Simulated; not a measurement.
SnSe₂ (CdI2 type, P-3m1), DFT-PBE with PAW potentials, all energies at zero smearing, with the estimated change up to a 700 eV cutoff added, with one set of potentials and settings (totals compare only within such a set). Cell of 3 atoms (1 Sn, 2 Se): -16963.495 eV.

```csv
element,reference phase,E (eV/atom)
Sn,"Fd-3m, 2 atoms in the cell",-6024.2887
Se,"P3_121, 3 atoms in the cell",-5469.0896
```

Formation energy per atom, worked out: (-16963.495 − 1×(-6024.2887) − 2×(-5469.0896))/3 = -0.342 eV/atom (-33 kJ per mol of atoms), at 0 K, without zero-point energy or fitted corrections.

Measured, for comparison: ΔH_f (eV/atom) -0.43 [room temperature; 298 K; as given in Yubo Zhang, Daniil A. Kitchaev, Julia Yang et al., npj Computational Materials (2018), doi:10.1038/s41524-018-0065-z] against -0.34. The calculation is for a static lattice.

The cell was relaxed with PBE under the symmetry of its start. The volume lies over 15 % above that of the usual cell of this phase: another minimum, or an error of the functional. A crystal of weakly bound layers computed without a dispersion correction: the cell and the soft elastic constants depend strongly on that. The references are the lowest solids computed at this level, not always the standard phases. Scalar-relativistic: spin–orbit coupling is off unless named, which matters more the heavier the elements.

Potentials: the earlier of the program's two PAW sets.
